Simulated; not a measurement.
CaSe (rock salt): measured values beside static-lattice DFT from the program (plane waves, PAW), each functional on its own relaxed cell.

Basis and source of the measured values:
- a, V: room temperature; as given in M J Lucero, T M Henderson, G E Scuseria, Journal of Physics Condensed Matter (2012), arXiv:1111.4515
- B₀: temperature not stated; as given in S. C. Rakesh Roshan, N. Yedukondalu, Rajmohan Muthaiah et al., ACS Applied Energy Materials (2021), arXiv:2110.13857
- gap: indirect; temperature not stated; as given in arXiv:2211.14644
- ΔH_f: room temperature; 298 K; as given in Amanda Wang, Ryan Kingsbury, Matthew McDermott et al., Scientific Reports (2021), doi:10.1038/s41598-021-94550-5

```csv
quantity,measured,PBEsol
a (Å),5.916,?
V (Å³/atom),25.88,?
B₀ (GPa),51.0,?
gap (eV),3.85,?
ΔH_f (eV/atom),-1.91,?
```

Question: Complete the blanks.

Answer: 
- a (Å), PBEsol: 5.868
- V (Å³/atom), PBEsol: 25.26
- B₀ (GPa), PBEsol: 52.0
- gap (eV), PBEsol: 1.88
- ΔH_f (eV/atom), PBEsol: -2.05

Where the basis is not the static lattice, differences also hold thermal and zero-point effects, which the calculations leave out.

The cell was relaxed under the symmetry of its start. Scalar-relativistic: spin–orbit coupling is off unless named, which matters more the heavier the elements.

Potentials: the later of the program's two PAW sets.

The program is a plane-wave DFT code.

Formation energies count from the lowest solids of the elements computed at the same level, not from gases.
